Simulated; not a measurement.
How well does each level of theory give the formation enthalpy of anatase TiO2 (metastable phase)?

Reference value: -3.243 eV/atom (measured, 298 K, not corrected to a static lattice; as tabulated in Friedrich et al. (2018), arXiv:1811.08952).

**Question.** What do LDA, PBE, PBEsol, PBE-D3(BJ), PBE-D4, r²SCAN, HSE06, PBE0 give, and how far is each from the reference?

**Answer.** 
| level (code) | value (eV/atom) | difference (eV/atom) |
|---|---|---|
| LDA | -3.408 | -0.165 |
| PBE | -3.048 | +0.195 |
| PBEsol | -3.134 | +0.109 |
| PBE-D3(BJ) | -3.061 | +0.182 |
| PBE-D4 | -3.162 | +0.081 |
| r²SCAN | -3.332 | -0.089 |
| HSE06 | -3.224 | +0.019 |
| PBE0 | -3.232 | +0.011 |

Nearest, and too close to rank with a margin of 0.050 eV/atom picked here for doubts on the reference and the settings, and for temperature and zero-point motion: PBE0 (+0.011 eV/atom), HSE06 (+0.019 eV/atom). Next come PBE-D4 (+0.081 eV/atom) and r²SCAN (-0.089 eV/atom), on opposite sides of the reference. Farthest off: PBE (+0.195 eV/atom), PBE-D3(BJ) (+0.182 eV/atom). Within 0.3 eV/atom: LDA, PBE, PBEsol, PBE-D3(BJ), PBE-D4, r²SCAN, HSE06, PBE0. The lowest first-principles rung that does so: DFT without exact exchange (LDA, PBE, PBEsol, PBE-D3(BJ), PBE-D4, r²SCAN).

The measured value isn't corrected to a static lattice, so vibrations enter the comparison.  HSE06, PBE0: the formation enthalpy also rests on Ti metal, and hybrids on metals are sensitive to the k mesh and can open a false gap. Values are at the level's own equilibrium cell; PBE0 at the r²SCAN cell. The program's density-functional and Hartree–Fock values are scalar-relativistic unless marked +SOC, with PAW data made under PBE.

Differences are worked out from the printed values.

The program is a code for electronic structure.
